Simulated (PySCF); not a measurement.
**Isomerisation enthalpies of C4H10S**

**Measured values to compare with.**

From CRC Handbook of Chemistry and Physics, for the gas at 298.15 K: enthalpy of formation of `CC(C)(C)S` -109.6 kJ/mol; enthalpy of formation of `CCCCS` -88 kJ/mol.

How close the calculation comes is told at the end.

Differences of these values give the isomerisation enthalpies. Geometries: PBE0-D3(BJ)/def2-TZVP; runs in PySCF, gas phase, with a dispersion term only where the level names one. Total electronic energies (Eh):

| SMILES | PBE0-D3(BJ)/def2-TZVP | B97-2/pcSseg-2 | KT3/pcSseg-2 | PBE0/pcSseg-2 |
| --- | --- | --- | --- | --- |
| CC(C)(C)S | -556.38683 | -556.69462 | -562.14067 | -556.38600 |
| CCCCS | -556.38241 | -556.69347 | -562.13880 | -556.38323 |

Geometry of `CC(C)(C)S` (Å):
```
atom  x, y, z in Å
C1    -0.0493    1.1792   -0.8125
C2     0.0697    0.0481    0.1977
C3     0.6637   -1.1927   -0.4519
C4    -1.2931   -0.2705    0.7999
S5     1.1093    0.5767    1.6162
H6    -0.7154    0.8821   -1.6293
H7    -0.4523    2.0795   -0.3466
H8     0.9231    1.4247   -1.2456
H9     0.7553   -2.0061    0.2694
H10    0.0226   -1.5273   -1.2745
H11    1.6554   -0.9873   -0.8609
H12   -1.2192   -1.0627    1.5481
H13   -1.7327    0.6109    1.2717
H14   -1.9699   -0.6098    0.0113
H15    2.2176    0.8445    0.9063
```

Geometry of `CCCCS` (Å):
```
atom  x, y, z in Å
C1    -2.0041    0.8172    0.4207
C2    -0.9318    0.0336   -0.3160
C3     0.3716   -0.0530    0.4635
C4     1.4387   -0.8367   -0.2748
S5     2.9942   -1.0259    0.6329
H6    -2.2413    0.3515    1.3811
H7    -2.9279    0.8749   -0.1587
H8    -1.6738    1.8396    0.6237
H9    -0.7416    0.4961   -1.2913
H10   -1.2942   -0.9793   -0.5262
H11    0.7423    0.9578    0.6693
H12    0.1956   -0.5172    1.4392
H13    1.6443   -0.3967   -1.2533
H14    1.1046   -1.8627   -0.4538
H15    3.3064    0.2789    0.6859
```

Zero-point and thermal terms are left out, so the computed numbers are electronic energies.

## Comparison

Relative to `CC(C)(C)S`, the lowest by measurement, in kJ/mol (measured: enthalpies at 298.15 K; computed: electronic energies):

| SMILES | measured | PBE0-D3(BJ)/def2-TZVP | B97-2/pcSseg-2 | KT3/pcSseg-2 | PBE0/pcSseg-2 |
| --- | --- | --- | --- | --- | --- |
| CC(C)(C)S | 0.0 | 0.0 | 0.0 | 0.0 | 0.0 |
| CCCCS | 21.6 | 11.6 | 3.0 | 4.9 | 7.3 |

Measured values: -109.6 kJ/mol (298.15 K; CRC Handbook of Chemistry and Physics) for the first row; the others come from the same table. Unsigned miss: PBE0-D3(BJ)/def2-TZVP 10.0, PBE0/pcSseg-2 14.3, KT3/pcSseg-2 16.7, B97-2/pcSseg-2 18.6 kJ/mol. One conformer stands for `CCCCS`, not necessarily the lowest, while the measurement averages over conformers. Where a level misses, the cause wasn't examined.

Wall times with 15 atoms in the input: B97-2/pcSseg-2 NMR shielding (2 runs), 35 to 41 s each; PBE0/pcSseg-2 NMR shielding (2 runs), 44 to 45 s each; KT3/pcSseg-2 NMR shielding (2 runs), 50 to 61 s each; PBE0-D3(BJ)/def2-TZVP geometry optimisation (2 runs), 2.2 to 2.5 min each. They ran on one thread of Arm Neoverse V1 or Arm Neoverse V2. This isn't a like-for-like benchmark. The hosts were shared with other jobs, which can slow a run.
